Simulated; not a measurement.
**SiH4 (singlet): correlated methods under varied settings at distance H1–H2 along a hydrogen transfer = 1.029 Å**

What do other methods and options give for SiH4 (singlet) at this geometry, and how long do they take?

Method: the settings change from run to run; program: unnamed code, Gaussian basis.

4 further runs of the same task are left out: 4 that didn't finish.

### Step 1. What is computed

The geometry derives from fragments relaxed apart (PBE0/def2-TZVP) and kept rigid, so it is no stationary point. A hydrogen atom is moved between rigid fragments.

5 atoms, charge 0, spin multiplicity 1.

Atoms are counted from 1 here; the program's logs count them from 0.

Bond lengths: H2–Si3 1.487 Å, Si3–H4 1.526 Å, Si3–H5 1.526 Å. Angles: H2–Si3–H4 113.7°, H2–Si3–H5 113.7°, H4–Si3–H5 91.2°.

### Step 2. CCSD on UHF/def2-SVP

File in.yaml:

```yaml
crystal:
  periodic: [false, false, false]
  atoms:
    - {symbol: H, position_ang: [-2.428798, 0.054876, 0.000000]}
    - {symbol: H, position_ang: [-1.399798, 0.054876, 0.000000]}
    - {symbol: Si, position_ang: [0.087202, 0.054876, 0.000000]}
    - {symbol: H, position_ang: [0.699383, -0.819409, 1.090012]}
    - {symbol: H, position_ang: [0.699383, -0.819409, -1.090012]}
basis:
  gaussian: {orbitals: def2-SVP}
magnetization: {spin_polarized: true, initial_magnetization: 0}
correlation: {method: ccsd, electrons: outside_noble_gas}
```

The run is started by

```sh
dft run in.yaml --threads 1 --pin off --events-out ev --progress --plain --max-ram 2393MiB
```

Output, cut to the lines that bear on the results:

```text
Functional definition: HF
  name "HF"
  cite "Fock, Z. Phys. 61, 126 (1930) doi:10.1007/BF01340294"
  parent pbe
[...]
376 factors; integrals over basis functions are off by at most 1.0e-3 eV
[...]
mean field -7918.57746269 eV, -291.0023543493 hartree, gradient 2.7e-6 eV, S^2 0.836825; 7 other end points of the search recorded, 0 dependent functions left out
determinant -7918.57746269 eV, -291.0023543493 hartree, with singles and doubles -7922.37092688 eV, -291.1417615870 hartree
determinant -7916.37399935 eV, -290.9213785650 hartree, with singles and doubles -7921.15383226 eV, -291.0970341846 hartree
determinant -7917.76000313 eV, -290.9723132644 hartree, with singles and doubles -7922.48962186 eV, -291.1461235470 hartree
5 core orbitals not correlated: weight in the atoms' cores, before any rotation towards them, 1.000 or more for the frozen orbitals, at most 0.000 for the correlated occupied ones
reference -7918.57746269 eV, -291.0023543493 hartree; 4, 4 occupied and 29, 29 virtual orbitals, 376 factors
second order -2.87426055 eV of doubles, -0.00000000 eV of singles
cycle   1  -3.79521336 eV  change   -1.7e-3 eV  update   9.0e-3
[...]
cycle  13  -3.85078570 eV  change   -4.6e-6 eV  update   3.6e-6
WARN: the results are in doubt because among natural orbitals full CI differs from the method by -0.094 eV
Total energy: -7922.42824839 eV, -291.1438681134 hartree
In doubt: among natural orbitals full CI differs from the method by -0.094 eV
```

Run time: 2.7 s. Hardware: 1 thread of Arm Neoverse N1, shared host.

From the report: ⟨S²⟩ of the determinant 0.837 (pure singlet: 0.00); correlation -3.8508 eV; T1 0.072; largest double amplitude 0.18. The determinant is far from a pure spin state, so its energy mixes those of several spin states (harmless only where they are near-degenerate, as at dissociation). Mind the lines of doubt at the end of the log.

### Step 3. CCSD on RHF/aug-cc-pVDZ

in.yaml: that of step 2 with these lines changed.

```diff
@@ -9,4 +9,4 @@
 basis:
-  gaussian: {orbitals: def2-SVP}
-magnetization: {spin_polarized: true, initial_magnetization: 0}
+  gaussian: {orbitals: aug-cc-pVDZ}
+magnetization: {spin_polarized: false}
 correlation: {method: ccsd, electrons: outside_noble_gas}
```

The command is unchanged.

Output, cut to the lines that bear on the results:

```text
Functional definition: HF
  name "HF"
  cite "Fock, Z. Phys. 61, 126 (1930) doi:10.1007/BF01340294"
  parent pbe
[...]
614 factors; integrals over basis functions are off by at most 8.4e-4 eV
[...]
mean field -7920.33233818 eV, -291.0668448340 hartree, gradient 1.8e-6 eV, S^2 0.000000; 0 other end points of the search recorded, 0 dependent functions left out; unrestricted orbitals would lower it
5 core orbitals not correlated: weight in the atoms' cores, before any rotation towards them, 1.000 or more for the frozen orbitals, at most 0.000 for the correlated occupied ones
reference -7920.33233818 eV, -291.0668448340 hartree; 4, 4 occupied and 54, 54 virtual orbitals, 614 factors
second order -3.85311505 eV of doubles, -0.00000000 eV of singles
cycle   1  -4.56306017 eV  change   -7.1e-1 eV  update   8.4e-2
[...]
cycle  12  -4.96539780 eV  change    5.1e-7 eV  update   5.2e-6
Total energy: -7925.29773598 eV, -291.2493198374 hartree
```

Wall time 1.6 s (1 thread of Arm Neoverse N1, shared host).

From the report: correlation -4.9654 eV; T1 0.024; largest double amplitude 0.19.

### Step 4. CCSD on RHF/cc-pVTZ

in.yaml: that of step 3 with these lines changed.

```diff
@@ -9,3 +9,3 @@
 basis:
-  gaussian: {orbitals: aug-cc-pVDZ}
+  gaussian: {orbitals: cc-pVTZ}
 magnetization: {spin_polarized: false}
```

The command is unchanged.

Output, cut to the lines that bear on the results:

```text
Functional definition: HF
  name "HF"
  cite "Fock, Z. Phys. 61, 126 (1930) doi:10.1007/BF01340294"
  parent pbe
[...]
502 factors; integrals over basis functions are off by at most 1.3e-3 eV
[...]
mean field -7920.69896393 eV, -291.0803180820 hartree, gradient 4.0e-6 eV, S^2 0.000000; 0 other end points of the search recorded, 0 dependent functions left out; unrestricted orbitals would lower it
5 core orbitals not correlated: weight in the atoms' cores, before any rotation towards them, 1.000 or more for the frozen orbitals, at most 0.000 for the correlated occupied ones
reference -7920.69896393 eV, -291.0803180820 hartree; 4, 4 occupied and 81, 81 virtual orbitals, 502 factors
second order -4.41577926 eV of doubles, -0.00000000 eV of singles
cycle   1  -5.05667360 eV  change   -6.4e-1 eV  update   8.3e-2
[...]
cycle  12  -5.45348769 eV  change    3.4e-6 eV  update   4.3e-6
Total energy: -7926.15245162 eV, -291.2807300580 hartree
```

Wall time 2.3 s (1 thread of Arm Neoverse N1, shared host).

From the report: correlation -5.4535 eV; T1 0.024; largest double amplitude 0.22.

### Step 5. BCCD on UHF/def2-TZVP

in.yaml: that of step 4 with these lines changed.

```diff
@@ -9,4 +9,5 @@
 basis:
-  gaussian: {orbitals: cc-pVTZ}
-magnetization: {spin_polarized: false}
-correlation: {method: ccsd, electrons: outside_noble_gas}
+  gaussian: {orbitals: def2-TZVP}
+magnetization: {spin_polarized: true, initial_magnetization: 0}
+correlation: {method: bccd, electrons: outside_noble_gas, diis_vectors: 1}
+output: {forces: true}
```

The command is unchanged.

Output, cut to the lines that bear on the results:

```text
Functional definition: HF
  name "HF"
  cite "Fock, Z. Phys. 61, 126 (1930) doi:10.1007/BF01340294"
  parent pbe
[...]
416 factors; integrals over basis functions are off by at most 9.3e-4 eV
[...]
mean field -7921.39696073 eV, -291.1059689912 hartree, gradient 1.2e-6 eV, S^2 0.839016; 6 other end points of the search recorded, 0 dependent functions left out
determinant -7921.39696073 eV, -291.1059689912 hartree, with singles and doubles -7925.67084606 eV, -291.2630313801 hartree
determinant -7919.21128275 eV, -291.0256468068 hartree, with singles and doubles -7924.41704155 eV, -291.2169549142 hartree
5 core orbitals not correlated: weight in the atoms' cores, before any rotation towards them, 1.000 or more for the frozen orbitals, at most 0.000 for the correlated occupied ones
reference -7921.39696073 eV, -291.1059689912 hartree; 4, 4 occupied and 52, 52 virtual orbitals, 416 factors
second order -3.26083607 eV of doubles, -0.00000000 eV of singles
cycle   1  -4.26214767 eV  change   -3.1e-1 eV  update   3.5e-2
[...]
cycle  52  -4.34928284 eV  change    1.1e-6 eV  update   1.3e-6
[...]
Total energy: -7925.74624357 eV, -291.2658021874 hartree
Atom 0 at    -2.428798     0.054876     0.000000 Å, force     1.253156    -0.742154    -0.000000 eV/Å
Atom 1 at    -1.399798     0.054876     0.000000 Å, force    -4.149660     0.762292     0.000000 eV/Å
Atom 2 at     0.087202     0.054876     0.000000 Å, force     3.941476    -0.313965     0.000000 eV/Å
Atom 3 at     0.699383    -0.819409     1.090012 Å, force    -0.522486     0.146913     0.029480 eV/Å
Atom 4 at     0.699383    -0.819409    -1.090012 Å, force    -0.522486     0.146913    -0.029480 eV/Å
Dipole moment:    -0.094368     0.036693     0.000000 e Å
```

Run time: 19 s. Hardware: 1 thread of Arm Neoverse N1, shared host.

From the report: ⟨S²⟩ of the determinant 0.839 (pure singlet: 0.00); correlation -4.3493 eV; largest double amplitude 0.22. The determinant is far from a pure spin state, so its energy mixes those of several spin states (harmless only where they are near-degenerate, as at dissociation).

### Step 6. All runs side by side

 † marks a result that the program doubts.

| level | correlated | functions | energy (eV) | time |
| --- | --- | --- | --- | --- |
| CCSD on UHF/def2-SVP † | outside noble gas | 38 | -7922.4282 | 2.7 s |
| CCSD on RHF/aug-cc-pVDZ | outside noble gas | 63 | -7925.2977 | 1.6 s |
| CCSD on RHF/cc-pVTZ | outside noble gas | 90 | -7926.1525 | 2.3 s |
| BCCD on UHF/def2-TZVP | outside noble gas | 61 | -7925.7462 | 19 s |

### Step 7. What came out

| quantity | value |
| --- | --- |
| runs | 4 |
| quickest | CCSD on RHF/aug-cc-pVDZ, 1.6 s |
| slowest | BCCD on UHF/def2-TZVP, 19 s |

Total energies in different bases, with other cores or another treatment of relativity can't be set against each other. BCCD on UHF/def2-TZVP took 12 times as long as CCSD on RHF/aug-cc-pVDZ; the jobs differ in more than the method.
